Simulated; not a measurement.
## Computed properties of Mo

Mo:
```cif
data_Mo2
_chemical_formula_sum 'Mo2'
_space_group_name_H-M_alt 'Im-3m'
_space_group_IT_number 229
_space_group_name_Hall '-I 4 2 3'
_cell_length_a 3.12945
_cell_length_b 3.12945
_cell_length_c 3.12945
_cell_angle_alpha 90.000
_cell_angle_beta 90.000
_cell_angle_gamma 90.000
loop_
_atom_site_label
_atom_site_type_symbol
_atom_site_symmetry_multiplicity
_atom_site_Wyckoff_symbol
_atom_site_fract_x
_atom_site_fract_y
_atom_site_fract_z
_atom_site_occupancy
Mo1 Mo 2 a 0.00000 0.00000 0.00000 1
```
(The calculation used a cell of 1 atom; values per cell refer to that cell.)

Space group Im-3m (No. 229), bcc (W type); conventional cell a = b = c = 3.1295 Å, α = β = γ = 90.00°.

Method: DFT-PBEsol with PAW potentials. The cell and atoms are relaxed at this level. Other levels are named where they apply.

Cell and energy:

```
Item                   Value
---------------  -----------
Volume per atom     15.32 Å³
Density          10.40 g/cm³
```

Electronic structure:

```
Property                                                                     Value
------------------------------------  --------------------------------------------
Electronic character                                             metallic (no gap)
Density of states at the Fermi level  0.59 states/eV per atom (mean over ±0.08 eV)
```

Measured values beside these (the calculation is for a static lattice, so differences also hold thermal and zero-point effects unless the basis says static lattice):

```tsv
quantity	measured	PBEsol	basis and source
a (Å)	3.141	3.129	static lattice; 0 K; static lattice: zero-point anharmonic expansion removed; as given in Daniel Mejia-Rodriguez, S. B. Trickey, Physical review. B. (2018), arXiv:1807.09216
```

Symmetry was held in the PBEsol relaxation. The run is not spin-polarised. Spin–orbit coupling is left out wherever it is not named.

Potentials: the earlier of the program's two PAW sets. The files were generated under PBE; for other functionals the program regenerates the frozen cores, and for LDA and PBEsol the local potential too.
